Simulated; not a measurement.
# AlBH₂ (triplet): one geometry, many settings at scale of all distances = 1.000

What do other methods and options give for AlBH₂ (triplet) at this geometry, and how long do they take?

Program: an electronic-structure code, Gaussian basis. Level of theory: the settings change from run to run. These are calculated values, not measurements.

11 further runs of the same task are left out: 9 that didn't finish, 2 set aside as unsound or not needed.

### 1 The geometry

The geometry derives from a PBE0/def2-TZVP stationary point (not a proven minimum). All distances are scaled together.

4 atoms, charge 0, spin multiplicity 3.

Atoms are counted from 1 here; the program's logs count them from 0.

Bond lengths: B1–Al2 2.079 Å, Al2–H3 1.585 Å, Al2–H4 1.585 Å. Angles: B1–Al2–H3 117.0°, B1–Al2–H4 117.0°, H3–Al2–H4 125.9°.

### 2 NEVPT4(SD)(2,3)/6-31G

Input file in.yaml:

```yaml
crystal:
  periodic: [false, false, false]
  atoms:
    - {symbol: B, position_ang: [0.000000, 0.000000, 1.551119]}
    - {symbol: Al, position_ang: [0.000000, 0.000000, -0.528209]}
    - {symbol: H, position_ang: [0.000000, -1.411327, -1.248716]}
    - {symbol: H, position_ang: [0.000000, 1.411327, -1.248716]}
basis:
  gaussian: {orbitals: 6-31G}
magnetization: {spin_polarized: false, initial_magnetization: 2}
correlation: {method: fic_nevpt4_sd, electrons: outside_noble_gas, active_space: {window: {electrons: 2, orbitals: 3}}}
```

Command:

```sh
dft run in.yaml --threads 1 --pin off --events-out ev --progress --plain --max-ram 2393MiB
```

The program printed:

```text
Functional definition: HF
  name "HF"
  cite "Fock, Z. Phys. 61, 126 (1930) doi:10.1007/BF01340294"
  parent pbe
  exchange = exact_x
  correlation = 0
328 factors; integrals over basis functions are off by at most 1.5e-4 eV
mean field evaluation 1: about -7279.2257 eV, gradient 9.0e0 eV
mean field evaluation 2: about -7279.2631 eV, gradient 9.1e0 eV
mean field evaluation 4: about -7280.8913 eV, gradient 2.2e0 eV
mean field evaluation 8: about -7281.0962 eV, gradient 1.2e-1 eV
mean field evaluation 16: about -7279.7633 eV, gradient 6.0e0 eV
mean field evaluation 32: about -7281.0572 eV, gradient 1.1e0 eV
mean field -7281.09637806 eV, -267.5753565895 hartree, gradient 2.5e-6 eV, S^2 2.000000; 6 other end points of the search recorded, 0 dependent functions left out
reference -7281.09637806 eV, -267.5753565895 hartree; 11, 9 occupied and 15, 17 virtual orbitals, 328 factors
state -7281.09637806 eV, -267.5753565895 hartree
state -7281.09637806 eV, -267.5753565895 hartree; corrected -7283.26934702 eV, -267.6552117259 hartree
WARN: 1 active orbitals are nearly empty or full. The corrections depend on them more than the energy does, and are more stable in an active space without them
Total energy: -7283.26934702 eV, -267.6552117259 hartree
```

Run time: 0.66 s. Hardware: 1 thread of Intel Xeon Platinum 8488C, shared host.

From the report: 2 determinants; active occupations 1.00, 1.00, 0.00. The report marks this result as in doubt.

### 3 CASCI(6,6)/STO-3G

in.yaml, as its differences from that of step 2:

```diff
@@ -8,4 +8,6 @@
 basis:
-  gaussian: {orbitals: 6-31G}
+  gaussian: {orbitals: STO-3G}
 magnetization: {spin_polarized: false, initial_magnetization: 2}
-correlation: {method: fic_nevpt4_sd, electrons: outside_noble_gas, active_space: {window: {electrons: 2, orbitals: 3}}}
+correlation: {active_space: {window: {electrons: 6, orbitals: 6}, fixed_orbitals: true, states: [{multiplicity: 3, weights: [1, 1, 1, 1]}], root: 3}}
+scf: {lower_state_search: off}
+output: {forces: true}
```

The command is unchanged.

The program printed:

```text
Functional definition: HF
  name "HF"
  cite "Fock, Z. Phys. 61, 126 (1930) doi:10.1007/BF01340294"
  parent pbe
  exchange = exact_x
  correlation = 0
these checks for a lower state are left out or cut short: starts, cluster_reference, orbital_swaps, neighbouring_geometries, increment
264 factors; integrals over basis functions are off by at most 3.6e-8 eV
mean field evaluation 1: about -7191.2871 eV, gradient 1.1e1 eV
mean field evaluation 2: about -7191.2874 eV, gradient 1.1e1 eV
mean field evaluation 4: about -7193.2240 eV, gradient 1.9e0 eV
mean field evaluation 8: about -7193.3240 eV, gradient 1.4e-2 eV
mean field -7193.32402158 eV, -264.3497819830 hartree, gradient 3.0e-6 eV, S^2 2.000000; 0 other end points of the search recorded, 0 dependent functions left out
reference -7193.32402158 eV, -264.3497819830 hartree; 11, 9 occupied and 5, 7 virtual orbitals, 264 factors
state -7193.53006440 eV, -264.3573539168 hartree
state -7192.92498453 eV, -264.3351176417 hartree
state -7190.59114307 eV, -264.2493505502 hartree
state -7187.05382735 eV, -264.1193565951 hartree
the calculation of the forces begins
Total energy: -7187.05382735 eV, -264.1193565951 hartree
Atom 0 at     0.000000     0.000000     1.551119 Å, force     0.000000    -0.000000     1.891854 eV/Å
Atom 1 at     0.000000     0.000000    -0.528209 Å, force     0.000000     0.000000    -5.653235 eV/Å
Atom 2 at     0.000000    -1.411327    -1.248716 Å, force    -0.000000     2.246092     1.880690 eV/Å
Atom 3 at     0.000000     1.411327    -1.248716 Å, force     0.000000    -2.246092     1.880690 eV/Å
Dipole moment:    -0.000000     0.000000     0.788034 e Å
Checks for a lower state left out: starts, cluster_reference, orbital_swaps, neighbouring_geometries, increment
```

It took 0.15 s on 1 thread of Intel Xeon Platinum 8488C, shared host.

From the report: 96 determinants; active occupations (of the averaged states) 2.00, 1.87, 0.85, 0.58, 0.52, 0.19.

### 4 NEVPT4(SD)(6,4)/6-31G

Input file in.yaml:

```yaml
crystal:
  periodic: [false, false, false]
  atoms:
    - {symbol: B, position_ang: [0.000000, 0.000000, 1.551119]}
    - {symbol: Al, position_ang: [0.000000, 0.000000, -0.528209]}
    - {symbol: H, position_ang: [0.000000, -1.411327, -1.248716]}
    - {symbol: H, position_ang: [0.000000, 1.411327, -1.248716]}
basis:
  gaussian: {orbitals: 6-31G}
magnetization: {spin_polarized: false, initial_magnetization: 2}
correlation: {method: fic_nevpt4_sd, electrons: all, active_space: {window: {electrons: 6, orbitals: 4}}}
accuracy: high
```

Launched as before.

The program printed:

```text
Functional definition: HF
  name "HF"
  cite "Fock, Z. Phys. 61, 126 (1930) doi:10.1007/BF01340294"
  parent pbe
  exchange = exact_x
  correlation = 0
602 factors; integrals over basis functions are off by at most 4.1e-9 eV
mean field evaluation 1: about -7279.2620 eV, gradient 9.1e0 eV
mean field evaluation 2: about -7279.2683 eV, gradient 9.1e0 eV
mean field evaluation 4: about -7280.8945 eV, gradient 2.2e0 eV
mean field evaluation 8: about -7281.0964 eV, gradient 1.0e-1 eV
mean field evaluation 16: about -7280.5947 eV, gradient 8.9e-1 eV
mean field evaluation 32: about -7281.0553 eV, gradient 4.4e-1 eV
mean field -7281.09649205 eV, -267.5753607784 hartree, gradient 2.6e-8 eV, S^2 2.000000; 6 other end points of the search recorded, 0 dependent functions left out
reference -7281.09649205 eV, -267.5753607784 hartree; 11, 9 occupied and 15, 17 virtual orbitals, 602 factors
state -7281.09649205 eV, -267.5753607784 hartree
state -7281.09649205 eV, -267.5753607784 hartree; corrected -7283.32681168 eV, -267.6573235131 hartree
WARN: 2 active orbitals are nearly empty or full. The corrections depend on them more than the energy does, and are more stable in an active space without them
Total energy: -7283.32681168 eV, -267.6573235131 hartree
```

It took 1.1 s on 1 thread of Intel Xeon Platinum 8488C, shared host.

From the report: 4 determinants; active occupations 2.00, 2.00, 1.00, 1.00. The report marks this result as in doubt.

### 5 CASSCF(6,6)/STO-3G

in.yaml, as its differences from that of step 4:

```diff
@@ -8,5 +8,4 @@
 basis:
-  gaussian: {orbitals: 6-31G}
+  gaussian: {orbitals: STO-3G, fitting: {mean_field: def2-universal-jkfit}}
 magnetization: {spin_polarized: false, initial_magnetization: 2}
-correlation: {method: fic_nevpt4_sd, electrons: all, active_space: {window: {electrons: 6, orbitals: 4}}}
-accuracy: high
+correlation: {active_space: {window: {electrons: 6, orbitals: 6}}}
```

Same command.

The program printed:

```text
Functional definition: HF
  name "HF"
  cite "Fock, Z. Phys. 61, 126 (1930) doi:10.1007/BF01340294"
  parent pbe
  exchange = exact_x
  correlation = 0
239 factors; integrals over basis functions are off by at most 7.0e-3 eV
mean field evaluation 1: about -7191.2956 eV, gradient 1.1e1 eV
mean field evaluation 2: about -7192.8166 eV, gradient 4.0e0 eV
mean field evaluation 4: about -7193.3348 eV, gradient 3.0e-1 eV
mean field evaluation 8: about -7192.7866 eV, gradient 3.9e0 eV
mean field evaluation 16: about -7193.3348 eV, gradient 1.1e-1 eV
mean field -7193.33544654 eV, -264.3502018423 hartree, gradient 2.9e-6 eV, S^2 2.000000; 6 other end points of the search recorded, 0 dependent functions left out
reference -7193.33544654 eV, -264.3502018423 hartree; 11, 9 occupied and 5, 7 virtual orbitals, 239 factors
state -7194.26614823 eV, -264.3844044987 hartree
Total energy: -7194.26614823 eV, -264.3844044987 hartree
```

It took 1.1 s on 1 thread of Intel Xeon Platinum 8488C, shared host.

From the report: 400 determinants; active occupations 1.98, 1.97, 1.00, 1.00, 0.04, 0.02.

### 6 HF/6-31G

in.yaml, as its differences from that of step 5:

```diff
@@ -8,4 +8,7 @@
 basis:
-  gaussian: {orbitals: STO-3G, fitting: {mean_field: def2-universal-jkfit}}
+  gaussian: {orbitals: 6-31G}
 magnetization: {spin_polarized: false, initial_magnetization: 2}
-correlation: {active_space: {window: {electrons: 6, orbitals: 6}}}
+hamiltonian: {xc: hf}
+accuracy: high
+scf: {lower_state_search: off}
+output: {orbitals: {seedname: orbitals}}
```

Launched as before.

The program printed:

```text
Functional definition: HF
  name "HF"
  cite "Fock, Z. Phys. 61, 126 (1930) doi:10.1007/BF01340294"
  parent pbe
  exchange = exact_x
  correlation = 0
these checks for a lower state are left out or cut short: stability, starts, cluster_reference, orbital_swaps, neighbouring_geometries, increment
602 factors; integrals over basis functions are off by at most 4.1e-9 eV
mean field evaluation 1: about -7279.2620 eV, gradient 9.1e0 eV
mean field evaluation 2: about -7279.2683 eV, gradient 9.1e0 eV
mean field evaluation 4: about -7280.8945 eV, gradient 2.2e0 eV
mean field evaluation 8: about -7281.0964 eV, gradient 1.0e-1 eV
mean field -7281.09649205 eV, -267.5753607784 hartree, gradient 2.6e-8 eV, S^2 2.000000; 0 other end points of the search recorded, 0 dependent functions left out
reference -7281.09649205 eV, -267.5753607784 hartree; 11, 9 occupied and 15, 17 virtual orbitals, 602 factors
Total energy: -7281.09649205 eV, -267.5753607784 hartree
Checks for a lower state left out: stability, starts, cluster_reference, orbital_swaps, neighbouring_geometries, increment
```

It took 0.24 s on 1 thread of Intel Xeon Platinum 8488C, shared host.

### 7 MP2 on ROHF/def2-mTZVP

in.yaml, as its differences from that of step 6:

```diff
@@ -8,7 +8,4 @@
 basis:
-  gaussian: {orbitals: 6-31G}
+  gaussian: {orbitals: def2-mTZVP}
 magnetization: {spin_polarized: false, initial_magnetization: 2}
-hamiltonian: {xc: hf}
-accuracy: high
-scf: {lower_state_search: off}
-output: {orbitals: {seedname: orbitals}}
+correlation: {method: mp2, electrons: outside_noble_gas}
```

The command is unchanged.

The program printed:

```text
Functional definition: HF
  name "HF"
  cite "Fock, Z. Phys. 61, 126 (1930) doi:10.1007/BF01340294"
  parent pbe
  exchange = exact_x
  correlation = 0
439 factors; integrals over basis functions are off by at most 1.1e-3 eV
mean field evaluation 1: about -7280.6222 eV, gradient 9.4e0 eV
mean field evaluation 2: about -7280.6270 eV, gradient 9.4e0 eV
mean field evaluation 4: about -7282.2705 eV, gradient 2.1e0 eV
mean field evaluation 8: about -7282.4357 eV, gradient 1.3e-1 eV
mean field evaluation 16: about -7281.9837 eV, gradient 8.7e-2 eV
mean field evaluation 32: about -7282.4354 eV, gradient 1.5e-1 eV
mean field -7282.43589390 eV, -267.6245828886 hartree, gradient 3.4e-6 eV, S^2 2.000000; 6 other end points of the search recorded, 0 dependent functions left out
mean field evaluation 64: about -7282.0243 eV, gradient 1.0e0 eV
6 core orbitals not correlated: weight in the atoms' cores, before any rotation towards them, 1.000 or more for the frozen orbitals, at most 0.000 for the correlated occupied ones
reference -7282.43589390 eV, -267.6245828886 hartree; 5, 3 occupied and 36, 38 virtual orbitals, 439 factors
second order -2.23457264 eV of doubles, -0.02650818 eV of singles
Total energy: -7284.69697472 eV, -267.7076760759 hartree
```

It took 0.63 s on 1 thread of Intel Xeon Platinum 8488C, shared host.

### 8 CASCI(6,7)/6-31G

in.yaml, as its differences from that of step 7:

```diff
@@ -8,4 +8,5 @@
 basis:
-  gaussian: {orbitals: def2-mTZVP}
+  gaussian: {orbitals: 6-31G, fitting: {mean_field: def2-universal-jkfit}}
 magnetization: {spin_polarized: false, initial_magnetization: 2}
-correlation: {method: mp2, electrons: outside_noble_gas}
+correlation: {active_space: {window: {electrons: 6, orbitals: 7}, fixed_orbitals: true, states: [{multiplicity: 3, weights: [1, 0.5, 1]}, {multiplicity: 5, weights: [1]}]}}
+scf: {lower_state_search: light}
```

The command is unchanged.

The program printed:

```text
Functional definition: HF
  name "HF"
  cite "Fock, Z. Phys. 61, 126 (1930) doi:10.1007/BF01340294"
  parent pbe
  exchange = exact_x
  correlation = 0
239 factors; integrals over basis functions are off by at most 9.7e-2 eV
mean field evaluation 1: about -7279.2693 eV, gradient 9.1e0 eV
mean field evaluation 2: about -7280.6158 eV, gradient 4.7e0 eV
mean field evaluation 4: about -7281.0542 eV, gradient 1.2e0 eV
mean field evaluation 8: about -7281.0963 eV, gradient 1.1e-6 eV
mean field evaluation 16: about -7281.0581 eV, gradient 1.1e0 eV
mean field -7281.09630851 eV, -267.5753540333 hartree, gradient 1.1e-6 eV, S^2 2.000000; 6 other end points of the search recorded, 0 dependent functions left out
reference -7281.09630851 eV, -267.5753540333 hartree; 11, 9 occupied and 15, 17 virtual orbitals, 239 factors
state -7281.27035707 eV, -267.5817501999 hartree
state -7279.88999477 eV, -267.5310228210 hartree
state -7278.45586255 eV, -267.4783194340 hartree
state -7275.32127941 eV, -267.3631256284 hartree
Total energy: -7278.56928469 eV, -267.4824876208 hartree
```

It took 0.21 s on 1 thread of Intel Xeon Platinum 8488C, shared host.

From the report: 304 determinants; active occupations (of the averaged states) 2.00, 1.69, 0.85, 0.74, 0.72, 0.01, 0.00.

### 9 CCSDT on ROHF/6-31G

Input file in.yaml:

```yaml
crystal:
  periodic: [false, false, false]
  atoms:
    - {symbol: B, position_ang: [0.000000, 0.000000, 1.551119]}
    - {symbol: Al, position_ang: [0.000000, 0.000000, -0.528209]}
    - {symbol: H, position_ang: [0.000000, -1.411327, -1.248716]}
    - {symbol: H, position_ang: [0.000000, 1.411327, -1.248716]}
basis:
  gaussian: {orbitals: 6-31G}
magnetization: {spin_polarized: false, initial_magnetization: 2}
correlation: {method: ccsdt, electrons: all}
scf: {lower_state_search: full}
```

Launched as before.

The program printed:

```text
Functional definition: HF
  name "HF"
  cite "Fock, Z. Phys. 61, 126 (1930) doi:10.1007/BF01340294"
  parent pbe
  exchange = exact_x
  correlation = 0
573 factors; integrals over basis functions are off by at most 1.6e-7 eV
mean field evaluation 1: about -7279.2622 eV, gradient 9.1e0 eV
mean field evaluation 2: about -7279.2683 eV, gradient 9.1e0 eV
mean field evaluation 4: about -7280.8944 eV, gradient 2.2e0 eV
mean field evaluation 8: about -7281.0964 eV, gradient 1.0e-1 eV
mean field evaluation 16: about -7281.0490 eV, gradient 1.2e0 eV
mean field evaluation 32: about -7281.0955 eV, gradient 1.6e-1 eV
mean field evaluation 64: about -7278.1666 eV, gradient 1.7e1 eV
mean field evaluation 96: about -7281.0965 eV, gradient 5.7e-4 eV
mean field evaluation 128: about -7280.6024 eV, gradient 7.8e-2 eV
mean field evaluation 160: about -7276.8904 eV, gradient 4.5e-1 eV
mean field evaluation 192: about -7281.0965 eV, gradient 3.2e-3 eV
mean field evaluation 224: about -7274.2782 eV, gradient 1.0e1 eV
mean field -7281.09649203 eV, -267.5753607776 hartree, gradient 3.8e-6 eV, S^2 2.000000; 12 other end points of the search recorded, 0 dependent functions left out
mean field evaluation 256: about -7281.1086 eV, gradient 1.1e-1 eV
determinant -7281.09649203 eV, -267.5753607776 hartree, with singles and doubles -7283.49210450 eV, -267.6633979121 hartree
determinant -7280.60160660 eV, -267.5571740736 hartree, with singles and doubles -7282.83181498 eV, -267.6391327197 hartree
determinant -7279.09242085 eV, -267.5017125202 hartree, with singles and doubles -7281.80809892 eV, -267.6015118486 hartree
reference -7281.09649203 eV, -267.5753607776 hartree; 11, 9 occupied and 15, 17 virtual orbitals, 573 factors
second order -1.66139024 eV of doubles, -0.00848902 eV of singles
cycle   1  -2.09161238 eV  change   -4.2e-1 eV  update   7.0e-2
cycle   2  -2.40330763 eV  change   -3.1e-1 eV  update   3.9e-2
cycle   3  -2.45001283 eV  change   -4.7e-2 eV  update   2.0e-2
cycle   4  -2.47490839 eV  change   -2.5e-2 eV  update   1.1e-2
cycle   5  -2.47855602 eV  change   -3.6e-3 eV  update   4.7e-3
cycle   6  -2.47756066 eV  change    1.0e-3 eV  update   2.1e-3
cycle   7  -2.47768059 eV  change   -1.2e-4 eV  update   8.1e-4
cycle   8  -2.47798201 eV  change   -3.0e-4 eV  update   3.5e-4
cycle   9  -2.47791554 eV  change    6.6e-5 eV  update   1.8e-4
cycle  10  -2.47788474 eV  change    3.1e-5 eV  update   8.6e-5
cycle  11  -2.47789128 eV  change   -6.5e-6 eV  update   4.9e-5
cycle  12  -2.47790022 eV  change   -8.9e-6 eV  update   3.0e-5
cycle  13  -2.47792042 eV  change   -2.0e-5 eV  update   1.4e-5
cycle  14  -2.47791952 eV  change    8.9e-7 eV  update   6.9e-6
cycle  15  -2.47791492 eV  change    4.6e-6 eV  update   3.4e-6
cycle  16  -2.47791348 eV  change    1.4e-6 eV  update   1.7e-6
cycle  17  -2.47791241 eV  change    1.1e-6 eV  update   9.9e-7
Total energy: -7283.57440444 eV, -267.6664223792 hartree
```

Wall time 5.5 s (1 thread of Intel Xeon Platinum 8488C, shared host).

From the report: correlation -2.4779 eV; T1 0.022; largest double amplitude 0.07.

### 10 CCSDT(Q)/B on UHF/6-31G

in.yaml, as its differences from that of step 9:

```diff
@@ -9,4 +9,3 @@
   gaussian: {orbitals: 6-31G}
-magnetization: {spin_polarized: false, initial_magnetization: 2}
-correlation: {method: ccsdt, electrons: all}
-scf: {lower_state_search: full}
+magnetization: {spin_polarized: true, initial_magnetization: 2}
+correlation: {method: ccsdt_q_b, electrons: all}
```

Same command.

The program printed:

```text
Functional definition: HF
  name "HF"
  cite "Fock, Z. Phys. 61, 126 (1930) doi:10.1007/BF01340294"
  parent pbe
  exchange = exact_x
  correlation = 0
573 factors; integrals over basis functions are off by at most 1.6e-7 eV
mean field evaluation 1: about -7279.3889 eV, gradient 8.0e0 eV
mean field evaluation 2: about -7279.3958 eV, gradient 8.0e0 eV
mean field evaluation 4: about -7280.8800 eV, gradient 2.0e0 eV
mean field evaluation 8: about -7281.1086 eV, gradient 1.1e-1 eV
mean field evaluation 16: about -7281.0360 eV, gradient 1.1e0 eV
mean field evaluation 32: about -7281.1080 eV, gradient 1.8e-1 eV
mean field evaluation 64: about -7279.4200 eV, gradient 1.1e-1 eV
mean field evaluation 96: about -7279.4207 eV, gradient 8.2e-4 eV
mean field evaluation 128: about -7281.1090 eV, gradient 6.3e-4 eV
mean field -7281.10902802 eV, -267.5758214667 hartree, gradient 6.1e-6 eV, S^2 2.001495; 7 other end points of the search recorded, 0 dependent functions left out
determinant -7281.10902802 eV, -267.5758214667 hartree, with singles and doubles -7283.49287263 eV, -267.6634261403 hartree
determinant -7280.61686483 eV, -267.5577348032 hartree, with singles and doubles -7282.83245020 eV, -267.6391560637 hartree
determinant -7279.42070220 eV, -267.5137766373 hartree, with singles and doubles -7281.79152857 eV, -267.6009028995 hartree
reference -7281.10902802 eV, -267.5758214667 hartree; 11, 9 occupied and 15, 17 virtual orbitals, 573 factors
second order -1.66084484 eV of doubles, -0.00000000 eV of singles
cycle   1  -2.08156354 eV  change   -4.2e-1 eV  update   6.9e-2
cycle   2  -2.39149258 eV  change   -3.1e-1 eV  update   3.9e-2
cycle   3  -2.43717853 eV  change   -4.6e-2 eV  update   1.9e-2
cycle   4  -2.46207267 eV  change   -2.5e-2 eV  update   1.1e-2
cycle   5  -2.46605003 eV  change   -4.0e-3 eV  update   4.8e-3
cycle   6  -2.46513289 eV  change    9.2e-4 eV  update   2.1e-3
cycle   7  -2.46521566 eV  change   -8.3e-5 eV  update   8.0e-4
cycle   8  -2.46549412 eV  change   -2.8e-4 eV  update   3.5e-4
cycle   9  -2.46542476 eV  change    6.9e-5 eV  update   1.8e-4
cycle  10  -2.46538965 eV  change    3.5e-5 eV  update   8.8e-5
cycle  11  -2.46539664 eV  change   -7.0e-6 eV  update   5.0e-5
cycle  12  -2.46540706 eV  change   -1.0e-5 eV  update   2.9e-5
cycle  13  -2.46542925 eV  change   -2.2e-5 eV  update   1.4e-5
cycle  14  -2.46542839 eV  change    8.5e-7 eV  update   6.9e-6
cycle  15  -2.46542372 eV  change    4.7e-6 eV  update   3.4e-6
cycle  16  -2.46542226 eV  change    1.5e-6 eV  update   1.6e-6
cycle  17  -2.46542119 eV  change    1.1e-6 eV  update   9.7e-7
perturbative correction -0.00261830 eV, -0.0000962207 hartree
Total energy: -7283.57706751 eV, -267.6665202451 hartree
```

Run time: 15 s. Hardware: 1 thread of Intel Xeon Platinum 8488C, shared host; peak memory 0.51 GiB.

From the report: ⟨S²⟩ of the determinant 2.001 (pure triplet: 2.00); correlation -2.4680 eV; T1 0.021; largest double amplitude 0.07.

### 11 The runs in one table

Where basis and cores are those of an earlier FCI/6-31G run (-7283.4576 eV), and the state is the same kind, the miss against it is given. † marks a result that the program doubts.

| level | correlated | functions | energy (eV) | from FCI (meV) | time |
| --- | --- | --- | --- | --- | --- |
| NEVPT4(SD)(2,3)/6-31G † | outside noble gas | 26 | -7283.2693 | 188.2 | 0.66 s |
| CASCI(6,6)/STO-3G (excited root 3 of an average) |  | 16 | -7187.0538 |  | 0.15 s |
| NEVPT4(SD)(6,4)/6-31G † | all | 26 | -7283.3268 |  | 1.1 s |
| CASSCF(6,6)/STO-3G |  | 16 | -7194.2661 |  | 1.1 s |
| HF/6-31G |  | 26 | -7281.0965 | 2361.1 | 0.24 s |
| MP2 on ROHF/def2-mTZVP | outside noble gas | 47 | -7284.6970 |  | 0.63 s |
| CASCI(6,7)/6-31G (mean of several states) |  | 26 | -7278.5693 |  | 0.21 s |
| CCSDT on ROHF/6-31G | all | 26 | -7283.5744 |  | 5.5 s |
| CCSDT(Q)/B on UHF/6-31G | all | 26 | -7283.5771 |  | 15 s |

### 12 Results

| quantity | value |
| --- | --- |
| runs | 9 |
| quickest | CASCI(6,6)/STO-3G (excited root 3 of an average), 0.15 s |
| slowest | CCSDT(Q)/B on UHF/6-31G, 15 s |

What this shows: Total energies in different bases, with other cores or another treatment of relativity can't be set against each other. CCSDT(Q)/B on UHF/6-31G took 97 times as long as CASCI(6,6)/STO-3G (excited root 3 of an average); the jobs differ in more than the method. Hartree-Fock, CASSCF and CASCI lack dynamic correlation by design.
